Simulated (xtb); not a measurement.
**C5H12 (neopentane) at GFN2-xTB**

We compute an optimisation with harmonic vibrations of C5H12 (neopentane). 

Program for the calculation: xtb 6.7.1.

4 further runs of the same task are left out: 4 set aside as unsound or not needed.

**What was measured.**

NIST CCCBDB quotes, for the gas: mean polarisability 69.1 bohr³.

How close the calculation comes is told below.

## (1) The system as given

C5H12: 17 atoms, total charge 0, spin state singlet. As SMILES, `CC(C)(C)C`. The coordinates come from a GFN2-xTB relaxation. The run starts from this shape.

Bond lengths: C1–C2 1.530 Å, C2–C3 1.530 Å, C2–C4 1.530 Å, C2–C5 1.530 Å, C1–H6 1.088 Å, C1–H7 1.088 Å, C1–H8 1.088 Å, C3–H9 1.088 Å, C3–H10 1.088 Å, C3–H11 1.088 Å, C4–H12 1.088 Å, C4–H13 1.088 Å, C4–H14 1.088 Å, C5–H15 1.088 Å, C5–H16 1.088 Å, C5–H17 1.088 Å. Some angles: C1–C2–C3 109.5°, C1–C2–C4 109.5°, C1–C2–C5 109.5°, C3–C2–C4 109.5°, C3–C2–C5 109.4°, C4–C2–C5 109.5°, C2–C1–H6 110.6°, C2–C1–H7 110.6°, C2–C1–H8 110.6°, C2–C3–H9 110.6°.

## (2) An optimisation with harmonic vibrations at GFN2-xTB

File mol.xyz:

```xyz
17

C     -0.37602000     0.30064000    -1.45271000
C      0.00028000    -0.00032000    -0.00037000
C      1.42021000     0.50005000     0.27326000
C     -0.06485000    -1.50989000     0.24104000
C     -0.97859000     0.70867000     0.93837000
H     -0.32861000     1.37023000    -1.64617000
H      0.30510000    -0.20115000    -2.13686000
H     -1.38700000    -0.04089000    -1.66500000
H      1.70871000     0.28999000     1.30102000
H      1.48549000     1.57405000     0.11239000
H      2.13177000     0.01097000    -0.38858000
H      0.19673000    -1.74437000     1.27071000
H      0.62766000    -2.03278000    -0.41533000
H     -1.06765000    -1.88559000     0.04894000
H     -0.73068000     0.50383000     1.97790000
H     -1.99665000     0.37093000     0.75635000
H     -0.94591000     1.78563000     0.78503000
```

Command:

```
$ xtb mol.xyz --ohess vtight --gfn 2 --parallel 1 | tee xtb.out
```

The program printed:

```text
* xtb version 6.7.1
[...]
          :  # basis functions                  32          :
[...]
          :  # electrons                        32          :
[...]
          :  Hamiltonian                  GFN2-xTB          :
[...]
          :  net charge                          0          :
          :  unpaired electrons                  0          :
[...]
   *** convergence criteria satisfied after 8 iterations ***
[...]
   *** GEOMETRY OPTIMIZATION CONVERGED AFTER 5 ITERATIONS ***
[...]
   *** convergence criteria satisfied after 3 iterations ***
[...]
         ::                     SUMMARY                     ::
         :::::::::::::::::::::::::::::::::::::::::::::::::::::
         :: total energy             -16.835616055782 Eh    ::
         :: gradient norm              0.000038120057 Eh/a0 ::
         :: HOMO-LUMO gap             14.089402913713 eV    ::
         ::.................................................::
         :: SCC energy               -17.095730329843 Eh    ::
         :: -> isotropic ES            0.004429687582 Eh    ::
         :: -> anisotropic ES          0.006232695735 Eh    ::
         :: -> anisotropic XC          0.010738397766 Eh    ::
         :: -> dispersion             -0.009458765709 Eh    ::
         :: repulsion energy           0.260114274060 Eh    ::
         :: add. restraining           0.000000000000 Eh    ::
         :: total charge              -0.000000000000 e     ::
         :::::::::::::::::::::::::::::::::::::::::::::::::::::
[...]
        16        2.0000           -0.4232021             -11.5159 (HOMO)
        17                          0.0945740               2.5735 (LUMO)
[...]
     #   Z          covCN         q      C6AA      α(0)
     1   6 C        3.761    -0.109    22.628     6.781
     2   6 C        3.899     0.034    19.948     6.349
     3   6 C        3.761    -0.109    22.628     6.781
     4   6 C        3.761    -0.109    22.628     6.781
     5   6 C        3.761    -0.109    22.628     6.781
     6   1 H        0.925     0.033     2.538     2.491
     7   1 H        0.925     0.033     2.538     2.491
     8   1 H        0.925     0.033     2.538     2.491
     9   1 H        0.925     0.033     2.538     2.491
    10   1 H        0.925     0.033     2.538     2.491
    11   1 H        0.925     0.033     2.538     2.491
    12   1 H        0.925     0.033     2.538     2.491
    13   1 H        0.925     0.033     2.538     2.491
    14   1 H        0.925     0.033     2.538     2.491
[...]
molecular dipole:
                 x           y           z       tot (Debye)
 q only:        0.000      -0.000      -0.000
   full:       -0.000       0.000      -0.000       0.000
molecular quadrupole (traceless):
[...]
 projected vibrational frequencies (cm⁻¹)
eigval :       -0.00    -0.00     0.00     0.00     0.00     0.00
eigval :      163.76   241.11   241.14   241.16   323.79   323.80
eigval :      421.31   421.33   421.34   785.65   965.51   965.55
eigval :      965.57   966.49   966.49   966.51  1069.23  1069.24
eigval :     1278.29  1278.35  1278.36  1409.48  1409.51  1409.62
eigval :     1437.51  1493.82  1493.83  1493.84  1500.80  1500.81
eigval :     1516.30  1516.38  1516.40  3022.69  3022.71  3022.75
eigval :     3029.32  3029.35  3030.65  3030.71  3030.78  3037.78
[...]
         ::                  THERMODYNAMIC                  ::
         :::::::::::::::::::::::::::::::::::::::::::::::::::::
         :: total free energy         -16.704512926646 Eh   ::
         ::.................................................::
         :: total energy              -16.835616055782 Eh   ::
         :: zero point energy           0.158159633164 Eh   ::
         :: G(RRHO) w/o ZPVE           -0.027056504028 Eh   ::
         :: G(RRHO) contrib.            0.131103129136 Eh   ::
         :::::::::::::::::::::::::::::::::::::::::::::::::::::
[...]
          | TOTAL ENERGY              -16.835616055782 Eh   |
          | TOTAL ENTHALPY            -16.669418431771 Eh   |
          | TOTAL FREE ENERGY         -16.704512926646 Eh   |
          | GRADIENT NORM               0.000038120274 Eh/α |
[...]
```

Standard error:

```text
normal termination of xtb
```

It also wrote xtbopt.xyz:

```text
17
 energy: -16.835616055782 gnorm: 0.000038120057 xtb: 6.7.1
C           -0.37587542581107        0.30160596964275       -1.45221099246777
C            0.00002289251640       -0.00001565384424       -0.00001829777985
C            1.42037182316689        0.49895594895309        0.27336450745666
C           -0.06547516452353       -1.50960461133554        0.24077023180774
C           -0.97899364395478        0.70902243322815        0.93806594601596
H           -0.33365953977292        1.37163435390758       -1.64399475986017
H            0.30876863545261       -0.19577771671865       -2.13587562923744
H           -1.38473386887827       -0.04476658410347       -1.66612921193434
H            1.70722901838802        0.29199479901445        1.30214856842548
H            1.48712950667331        1.57227885551844        0.10890491176451
H            2.13224985512694        0.00690056493779       -0.38590037420584
H            0.19747832669462       -1.74463339173736        1.26991378557777
H            0.62578575868405       -2.03228180461588       -0.41686520703834
H           -1.06880591719284       -1.88432471861816        0.04991316607994
H           -0.72778941358613        0.50692472977786        1.97711237945451
H           -1.99609813001242        0.36693787951600        0.75921379867092
H           -0.94761471300577        1.78514894651210        0.78157717730516
```

It took 0.61 s on 1 thread of Intel Xeon Platinum 8375C at 2.90GHz (Ice Lake), shared host.

## (3) Outcome

At GFN2-xTB:

| quantity | value |
| --- | --- |
| total energy at the end | -16.83562 Eh |
| dipole moment | 0.00 D |
| HOMO energy | -11.52 eV |
| LUMO energy | 2.57 eV |
| HOMO–LUMO gap | 14.09 eV |
| dispersion energy | -24.83 kJ/mol |
| mean polarisability (D4 model) | 63.4 bohr³ |
| lowest harmonic wavenumber | 164 cm⁻¹ |
| highest harmonic wavenumber | 3039 cm⁻¹ |
| zero-point energy | 415.2 kJ/mol |

In words: At the final geometry: Bond lengths: C1–C2 1.530 Å, C2–C3 1.530 Å, C2–C4 1.530 Å, C2–C5 1.530 Å, C1–H6 1.088 Å, C1–H7 1.088 Å, C1–H8 1.088 Å, C3–H9 1.088 Å, C3–H10 1.088 Å, C3–H11 1.088 Å, C4–H12 1.088 Å, C4–H13 1.088 Å, C4–H14 1.088 Å, C5–H15 1.088 Å, C5–H16 1.088 Å, C5–H17 1.088 Å. Some angles: C1–C2–C3 109.5°, C1–C2–C4 109.5°, C1–C2–C5 109.5°, C3–C2–C4 109.5°, C3–C2–C5 109.5°, C4–C2–C5 109.5°, C2–C1–H6 110.6°, C2–C1–H7 110.6°, C2–C1–H8 110.6°, C2–C3–H9 110.6°. All 45 modes are real, so the shape is a minimum at this level. Mulliken charges run from -0.11 on C1 to +0.03 on C2. The measured mean polarisability is 69.1 bohr³ (NIST CCCBDB); the computed value is 5.7 bohr³ (8 %) too low.
